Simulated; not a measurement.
**Question.** Ag (fcc (Cu type), Fm-3m) is relaxed with PBE in a plane-wave PAW code. What lattice parameters of the conventional cell result?

**Answer.** a = 4.148 Å.

Measured, for comparison: a (Å) 4.062 [static lattice; 0 K; as given in Daniel Mejia-Rodriguez, S. B. Trickey, Physical review. B. (2018), arXiv:1807.09216] against 4.148. The calculation is for a static lattice.

The cell was relaxed with PBE under the symmetry of its start. No spin polarisation was allowed.

Potentials: the earlier of the program's two PAW sets.
